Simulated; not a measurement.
# CH2Mg (triplet): B97M-V, PBE0 over a scan of the distance C1–Mg2, 6-31G, part 2 of 3

Gaussian basis; 6-31G, all electrons in the functionals. The steps go on from the part before.

**11. B97M-V, 5.400 Å**

Contents of in.yaml:

```yaml
crystal:
  periodic: [false, false, false]
  atoms:
    - {symbol: C, position_ang: [0.000000, 0.000000, 2.851915]}
    - {symbol: Mg, position_ang: [0.000000, 0.000000, -2.548086]}
    - {symbol: H, position_ang: [0.000000, 0.000000, 3.940699]}
    - {symbol: H, position_ang: [0.000000, 0.000000, -4.244528]}
basis:
  gaussian: {orbitals: 6-31G}
magnetization: {spin_polarized: true, initial_magnetization: 2}
hamiltonian: {xc: {name: B97M-V}}
```

Launch:

```console
$ dft run in.yaml --threads 1 --pin off --events-out ev --progress --plain --max-ram 2393MiB
```

The program printed, shortened:

```text
Functional definition: B97M-V
  name "B97M-V"
  cite "Mardirossian & Head-Gordon, J. Chem. Phys. 142, 074111 (2015) doi:10.1063/1.4907719"
  cite "Becke, J. Chem. Phys. 107, 8554 (1997) doi:10.1063/1.475007"
  cite "Vydrov & Van Voorhis, J. Chem. Phys. 133, 244103 (2010) doi:10.1063/1.3521275"
  # Of w^i u^j: cxij and so on, Table III.
[...]
  gx(w, u) = cx00 + cx01*u + cx02*u^2 + (cx10 + cx11*u)*w
[...]
      + integral(e_c_pw_mod_opposite_spin*gos(b97_w_opposite, b97_u_opposite)) + vv10(b, c)
323 factors; integrals over basis functions are off by at most 3.2e-4 eV
[...]
mean field -6504.29652795 eV, -239.0284886315 hartree, gradient 1.2e-5 eV, S^2 2.014969; 8 other end points of the search recorded, 0 dependent functions left out
reference -6504.29659859 eV, -239.0284912277 hartree; 11, 9 occupied and 15, 17 virtual orbitals, 323 factors
Total energy: -6504.29659859 eV, -239.0284912277 hartree
```

Run time: 16 s. Hardware: 1 thread of Arm Neoverse V1, shared host.

From the report: ⟨S²⟩ of the determinant 2.015 (pure triplet: 2.00).

From 2.007 Å: +3.826 eV.

**12. B97M-V, 6.907 Å**

Contents of in.yaml:

```yaml
crystal:
  periodic: [false, false, false]
  atoms:
    - {symbol: C, position_ang: [0.000000, 0.000000, 3.605415]}
    - {symbol: Mg, position_ang: [0.000000, 0.000000, -3.301586]}
    - {symbol: H, position_ang: [0.000000, 0.000000, 4.694199]}
    - {symbol: H, position_ang: [0.000000, 0.000000, -4.998028]}
basis:
  gaussian: {orbitals: 6-31G}
magnetization: {spin_polarized: true, initial_magnetization: 2}
hamiltonian: {xc: {name: B97M-V}}
```

The command is unchanged.

The program printed, shortened:

```text
Functional definition: B97M-V
  name "B97M-V"
  cite "Mardirossian & Head-Gordon, J. Chem. Phys. 142, 074111 (2015) doi:10.1063/1.4907719"
  cite "Becke, J. Chem. Phys. 107, 8554 (1997) doi:10.1063/1.475007"
  cite "Vydrov & Van Voorhis, J. Chem. Phys. 133, 244103 (2010) doi:10.1063/1.3521275"
  # Of w^i u^j: cxij and so on, Table III.
[...]
  gx(w, u) = cx00 + cx01*u + cx02*u^2 + (cx10 + cx11*u)*w
[...]
      + integral(e_c_pw_mod_opposite_spin*gos(b97_w_opposite, b97_u_opposite)) + vv10(b, c)
323 factors; integrals over basis functions are off by at most 3.2e-4 eV
[...]
mean field -6504.25669231 eV, -239.0270246990 hartree, gradient 1.4e-6 eV, S^2 2.004176; 10 other end points of the search recorded, 0 dependent functions left out
reference -6504.25676693 eV, -239.0270274410 hartree; 11, 9 occupied and 15, 17 virtual orbitals, 323 factors
Total energy: -6504.25676693 eV, -239.0270274410 hartree
```

Run time: 19 s. Hardware: 1 thread of Arm Neoverse V1, shared host.

From the report: ⟨S²⟩ of the determinant 2.004 (pure triplet: 2.00).

From 2.007 Å: +3.866 eV.

**13. PBE0, 1.629 Å**

Contents of in.yaml:

```yaml
crystal:
  periodic: [false, false, false]
  atoms:
    - {symbol: C, position_ang: [0.000000, 0.000000, 0.966414]}
    - {symbol: Mg, position_ang: [0.000000, 0.000000, -0.662585]}
    - {symbol: H, position_ang: [0.000000, 0.000000, 2.055199]}
    - {symbol: H, position_ang: [0.000000, 0.000000, -2.359028]}
basis:
  gaussian: {orbitals: 6-31G}
magnetization: {spin_polarized: true, initial_magnetization: 2}
hamiltonian: {xc: {name: PBE0}}
output: {orbitals: {seedname: orbitals}}
```

Launched as before.

The program printed, shortened:

```text
Functional definition: PBE0
  name "PBE0"
  cite "Adamo & Barone, J. Chem. Phys. 110, 6158 (1999) doi:10.1063/1.478522"
  cite "Perdew, Burke & Ernzerhof, Phys. Rev. Lett. 77, 3865 (1996) doi:10.1103/PhysRevLett.77.3865"
  parent pbe
[...]
323 factors; integrals over basis functions are off by at most 2.4e-4 eV
[...]
mean field -6503.12717265 eV, -238.9855156171 hartree, gradient 1.6e-5 eV, S^2 2.005804; 0 other end points of the search recorded, 0 dependent functions left out
reference -6503.12720765 eV, -238.9855169034 hartree; 11, 9 occupied and 15, 17 virtual orbitals, 323 factors
Total energy: -6503.12720765 eV, -238.9855169034 hartree
```

Wall time 0.81 s (1 thread of Arm Neoverse V1, shared host).

From the report: ⟨S²⟩ of the determinant 2.006 (pure triplet: 2.00).

**14. PBE0, 1.822 Å**

Contents of in.yaml:

```yaml
crystal:
  periodic: [false, false, false]
  atoms:
    - {symbol: C, position_ang: [0.000000, 0.000000, 1.062915]}
    - {symbol: Mg, position_ang: [0.000000, 0.000000, -0.759086]}
    - {symbol: H, position_ang: [0.000000, 0.000000, 2.151699]}
    - {symbol: H, position_ang: [0.000000, 0.000000, -2.455528]}
basis:
  gaussian: {orbitals: 6-31G}
magnetization: {spin_polarized: true, initial_magnetization: 2}
hamiltonian: {xc: {name: PBE0}}
output: {forces: true, orbitals: {seedname: orbitals}}
```

The command is unchanged.

The program printed:

```text
Functional definition: PBE0
  name "PBE0"
  cite "Adamo & Barone, J. Chem. Phys. 110, 6158 (1999) doi:10.1063/1.478522"
  cite "Perdew, Burke & Ernzerhof, Phys. Rev. Lett. 77, 3865 (1996) doi:10.1103/PhysRevLett.77.3865"
  parent pbe
  parameter a = 0.25
  parameter kappa = 0.804
  parameter beta = 0.06672455060314922
  exchange = (1 - a)*pbe_x(kappa = kappa, mu = beta*pi^2/3) + a*exact_x
  correlation = pbe_c(beta = beta)
323 factors; integrals over basis functions are off by at most 2.6e-4 eV
mean field evaluation 1: about -6502.8015 eV, gradient 1.6e1 eV
mean field evaluation 2: about -6502.8283 eV, gradient 1.6e1 eV
mean field evaluation 4: about -6504.5053 eV, gradient 2.6e-1 eV
mean field evaluation 8: about -6504.5094 eV, gradient 3.3e-3 eV
mean field -6504.50942062 eV, -239.0363122930 hartree, gradient 1.8e-5 eV, S^2 2.006994; 0 other end points of the search recorded, 0 dependent functions left out
the calculation of the forces begins
reference -6504.50945635 eV, -239.0363136060 hartree; 11, 9 occupied and 15, 17 virtual orbitals, 323 factors
Total energy: -6504.50945635 eV, -239.0363136060 hartree
Atom 0 at     0.000000     0.000000     1.062915 Å, force    -0.000000     0.000000     3.670729 eV/Å
Atom 1 at     0.000000     0.000000    -0.759086 Å, force     0.000000    -0.000000    -3.482322 eV/Å
Atom 2 at     0.000000     0.000000     2.151699 Å, force    -0.000000     0.000000     0.049007 eV/Å
Atom 3 at     0.000000     0.000000    -2.455528 Å, force    -0.000000     0.000000    -0.237414 eV/Å
Dipole moment:    -0.000000    -0.000000     0.207667 e Å
```

Run time: 1 s. Hardware: 1 thread of Arm Neoverse V1, shared host.

From the report: ⟨S²⟩ of the determinant 2.007 (pure triplet: 2.00).

**15. PBE0, 2.007 Å**

Contents of in.yaml:

```yaml
crystal:
  periodic: [false, false, false]
  atoms:
    - {symbol: C, position_ang: [0.000000, 0.000000, 1.155397]}
    - {symbol: Mg, position_ang: [0.000000, 0.000000, -0.851568]}
    - {symbol: H, position_ang: [0.000000, 0.000000, 2.244181]}
    - {symbol: H, position_ang: [0.000000, 0.000000, -2.548010]}
basis:
  gaussian: {orbitals: 6-31G}
magnetization: {spin_polarized: true, initial_magnetization: 2}
hamiltonian: {xc: {name: PBE0}}
output: {orbitals: {seedname: orbitals}}
```

Same command.

The program printed, shortened:

```text
Functional definition: PBE0
  name "PBE0"
  cite "Adamo & Barone, J. Chem. Phys. 110, 6158 (1999) doi:10.1063/1.478522"
  cite "Perdew, Burke & Ernzerhof, Phys. Rev. Lett. 77, 3865 (1996) doi:10.1103/PhysRevLett.77.3865"
  parent pbe
[...]
323 factors; integrals over basis functions are off by at most 2.6e-4 eV
[...]
mean field -6504.81721769 eV, -239.0476236265 hartree, gradient 2.9e-5 eV, S^2 2.008790; 0 other end points of the search recorded, 0 dependent functions left out
reference -6504.81725358 eV, -239.0476249454 hartree; 11, 9 occupied and 15, 17 virtual orbitals, 323 factors
Total energy: -6504.81725358 eV, -239.0476249454 hartree
```

Wall time 0.84 s (1 thread of Arm Neoverse V1, shared host).

From the report: ⟨S²⟩ of the determinant 2.009 (pure triplet: 2.00).

**16. PBE0, 2.212 Å**

Contents of in.yaml:

```yaml
crystal:
  periodic: [false, false, false]
  atoms:
    - {symbol: C, position_ang: [0.000000, 0.000000, 1.257914]}
    - {symbol: Mg, position_ang: [0.000000, 0.000000, -0.954085]}
    - {symbol: H, position_ang: [0.000000, 0.000000, 2.346699]}
    - {symbol: H, position_ang: [0.000000, 0.000000, -2.650528]}
basis:
  gaussian: {orbitals: 6-31G}
magnetization: {spin_polarized: true, initial_magnetization: 2}
hamiltonian: {xc: {name: PBE0}}
output: {orbitals: {seedname: orbitals}}
```

Launched as before.

The program printed, shortened:

```text
Functional definition: PBE0
  name "PBE0"
  cite "Adamo & Barone, J. Chem. Phys. 110, 6158 (1999) doi:10.1063/1.478522"
  cite "Perdew, Burke & Ernzerhof, Phys. Rev. Lett. 77, 3865 (1996) doi:10.1103/PhysRevLett.77.3865"
  parent pbe
[...]
323 factors; integrals over basis functions are off by at most 2.6e-4 eV
[...]
mean field -6504.60026038 eV, -239.0396505924 hartree, gradient 7.0e-5 eV, S^2 2.012117; 0 other end points of the search recorded, 0 dependent functions left out
reference -6504.60029589 eV, -239.0396518975 hartree; 11, 9 occupied and 15, 17 virtual orbitals, 323 factors
Total energy: -6504.60029589 eV, -239.0396518975 hartree
```

Wall time 0.79 s (1 thread of Arm Neoverse V1, shared host).

From the report: ⟨S²⟩ of the determinant 2.012 (pure triplet: 2.00).

From 2.007 Å: +0.217 eV.

The fields below are evaluated on a grid from the run's orbitals.

Frontier orbitals at PBE0/6-31G (alpha spin), with the share of their density that lies nearest to each atom:

| orbital | energy (eV) | lies on |
| --- | --- | --- |
| HOMO | -5.97 | C1 87 %; H3 7 % |
| LUMO | -0.61 | Mg2 56 %; H4 20 %; C1 19 % |

ELF in a plane through or near 4 of the atoms.

Values, 10 rows by 14 columns:
```
0.00 0.00 0.00 0.00 0.01 0.01 0.00 0.00 0.01 0.00 0.00 0.00 0.00 0.00
0.00 0.00 0.02 0.27 0.42 0.11 0.04 0.16 0.19 0.07 0.01 0.00 0.00 0.00
0.00 0.00 0.38 0.92 0.93 0.29 0.10 0.49 0.51 0.25 0.07 0.01 0.00 0.00
0.00 0.01 0.97 1.00 0.99 0.06 0.03 0.73 0.78 0.56 0.54 0.37 0.00 0.00
0.00 0.12 1.00 1.00 0.96 0.62 0.62 0.58 0.48 0.80 0.99 0.88 0.03 0.00
0.00 0.18 1.00 1.00 0.95 0.78 0.80 0.54 0.13 0.80 1.00 0.93 0.05 0.00
0.00 0.05 1.00 1.00 0.98 0.19 0.18 0.66 0.80 0.71 0.89 0.70 0.01 0.00
0.00 0.00 0.82 0.99 0.99 0.21 0.08 0.68 0.68 0.41 0.21 0.10 0.00 0.00
0.00 0.00 0.18 0.76 0.82 0.25 0.08 0.38 0.40 0.18 0.04 0.00 0.00 0.00
0.00 0.00 0.00 0.02 0.07 0.03 0.01 0.04 0.04 0.01 0.00 0.00 0.00 0.00
```
The map spans 10.5 Å across and 5.2 Å up, centred on the molecule. Atoms in the plane (x, y in Å): C1 (1.3, 0.0), Mg2 (-1.0, 0.0), H3 (2.3, 0.0), H4 (-2.7, 0.0).

On the surface of density 0.002 e/bohr³ the electrostatic potential runs from -0.86 to 3.72 V.

The spin density lies nearest to C1 87 %; H3 8 %.

**17. PBE0, 2.414 Å**

Contents of in.yaml:

```yaml
crystal:
  periodic: [false, false, false]
  atoms:
    - {symbol: C, position_ang: [0.000000, 0.000000, 1.358914]}
    - {symbol: Mg, position_ang: [0.000000, 0.000000, -1.055086]}
    - {symbol: H, position_ang: [0.000000, 0.000000, 2.447699]}
    - {symbol: H, position_ang: [0.000000, 0.000000, -2.751528]}
basis:
  gaussian: {orbitals: 6-31G}
magnetization: {spin_polarized: true, initial_magnetization: 2}
hamiltonian: {xc: {name: PBE0}}
output: {forces: true, orbitals: {seedname: orbitals}}
```

The command is unchanged.

The program printed:

```text
Functional definition: PBE0
  name "PBE0"
  cite "Adamo & Barone, J. Chem. Phys. 110, 6158 (1999) doi:10.1063/1.478522"
  cite "Perdew, Burke & Ernzerhof, Phys. Rev. Lett. 77, 3865 (1996) doi:10.1103/PhysRevLett.77.3865"
  parent pbe
  parameter a = 0.25
  parameter kappa = 0.804
  parameter beta = 0.06672455060314922
  exchange = (1 - a)*pbe_x(kappa = kappa, mu = beta*pi^2/3) + a*exact_x
  correlation = pbe_c(beta = beta)
323 factors; integrals over basis functions are off by at most 2.7e-4 eV
mean field evaluation 1: about -6501.9982 eV, gradient 1.7e1 eV
mean field evaluation 2: about -6498.5223 eV, gradient 2.6e1 eV
mean field evaluation 4: about -6504.1184 eV, gradient 6.1e-1 eV
mean field evaluation 8: about -6504.1289 eV, gradient 1.2e-2 eV
mean field evaluation 16: about -6504.1289 eV, gradient 4.0e-5 eV
mean field -6504.12893186 eV, -239.0223295891 hartree, gradient 4.0e-5 eV, S^2 2.018122; 0 other end points of the search recorded, 0 dependent functions left out
the calculation of the forces begins
reference -6504.12896677 eV, -239.0223308718 hartree; 11, 9 occupied and 15, 17 virtual orbitals, 323 factors
Total energy: -6504.12896677 eV, -239.0223308718 hartree
Atom 0 at     0.000000     0.000000     1.358914 Å, force     0.000000     0.000000    -2.913918 eV/Å
Atom 1 at     0.000000     0.000000    -1.055086 Å, force    -0.000000     0.000000     2.777599 eV/Å
Atom 2 at     0.000000     0.000000     2.447699 Å, force    -0.000000    -0.000000     0.264124 eV/Å
Atom 3 at     0.000000     0.000000    -2.751528 Å, force    -0.000000    -0.000000    -0.127805 eV/Å
Dipole moment:    -0.000000    -0.000000    -0.149110 e Å
```

It took 1 s on 1 thread of Arm Neoverse V1, shared host.

From the report: ⟨S²⟩ of the determinant 2.018 (pure triplet: 2.00).

From 2.007 Å: +0.688 eV.

The fields below are evaluated on a grid from the run's orbitals.

Frontier orbitals at PBE0/6-31G (alpha spin), with the share of their density that lies nearest to each atom:

| orbital | energy (eV) | lies on |
| --- | --- | --- |
| HOMO-1 | -5.64 | C1 81 %; H3 14 % |
| HOMO | -5.64 | C1 81 %; H3 14 % |
| LUMO | -0.98 | Mg2 56 %; H4 20 %; C1 18 % |

ELF in a plane through or near 4 of the atoms.

Values, 10 rows by 14 columns:
```
0.00 0.00 0.00 0.00 0.01 0.01 0.00 0.01 0.01 0.00 0.00 0.00 0.00 0.00
0.00 0.00 0.01 0.25 0.36 0.11 0.05 0.17 0.20 0.07 0.01 0.00 0.00 0.00
0.00 0.00 0.37 0.91 0.89 0.30 0.11 0.49 0.53 0.27 0.07 0.02 0.00 0.00
0.00 0.01 0.97 1.00 0.98 0.06 0.03 0.79 0.80 0.57 0.53 0.48 0.00 0.00
0.00 0.12 1.00 1.00 0.85 0.66 0.61 0.82 0.72 0.75 0.99 0.94 0.02 0.00
0.00 0.17 1.00 1.00 0.79 0.81 0.80 0.80 0.50 0.66 1.00 0.97 0.04 0.00
0.00 0.05 1.00 1.00 0.93 0.20 0.17 0.83 0.83 0.71 0.88 0.81 0.01 0.00
0.00 0.00 0.81 0.99 0.97 0.21 0.08 0.68 0.70 0.42 0.20 0.15 0.00 0.00
0.00 0.00 0.18 0.74 0.77 0.25 0.09 0.38 0.42 0.19 0.04 0.01 0.00 0.00
0.00 0.00 0.00 0.02 0.06 0.03 0.02 0.04 0.05 0.01 0.00 0.00 0.00 0.00
```
The map spans 10.7 Å across and 5.2 Å up, centred on the molecule. Atoms in the plane (x, y in Å): C1 (1.4, 0.0), Mg2 (-1.1, 0.0), H3 (2.4, 0.0), H4 (-2.8, 0.0).

log10 of the density (e/Å³) in the same plane.

Ten even steps from ' ' (-4.0) to '@' (1.6):
```
            ..........................                  
        ......::::::::::::::::::::::::....              
        ..::::------------------------::::..            
      ..::--------------------======------::..          
      ..::----========----==============--::::..        
    ..::--====================++++++++====----..        
    ..::--==++++++++++++====++++****++++++==--::..      
  ..::--==++++**++++******++++****##****++++==--..      
  ..::--==++********%%%%##++****##%%####**++==--..      
  ..::--++**####****@@@@%%****####@@######**++--::      
  ..::--++**####****@@@@%%****####@@######**++--::      
  ..::--==++********%%%%##++****########**++==--..      
  ..::--==++++**++++******++++****##****++++==--..      
    ..::====++++++++++++++==++++******++++==--::..      
    ..::--====================++++++++====----..        
      ..::----========------============--::::..        
      ..::--------------------======------::..          
        ..::::------------------------::::..            
        ......::::::::::::::::::::::::....              
            ..........................                  
```
The map spans 10.7 Å across and 5.2 Å up, centred on the molecule. Atoms in the plane (x, y in Å): C1 (1.4, 0.0), Mg2 (-1.1, 0.0), H3 (2.4, 0.0), H4 (-2.8, 0.0).

On the surface of density 0.002 e/bohr³ the electrostatic potential runs from -0.93 V near C1 to 3.90 V near Mg2.

The spin density lies nearest to C1 81 %; H3 15 %.

(Continued in part 3 of 3.)
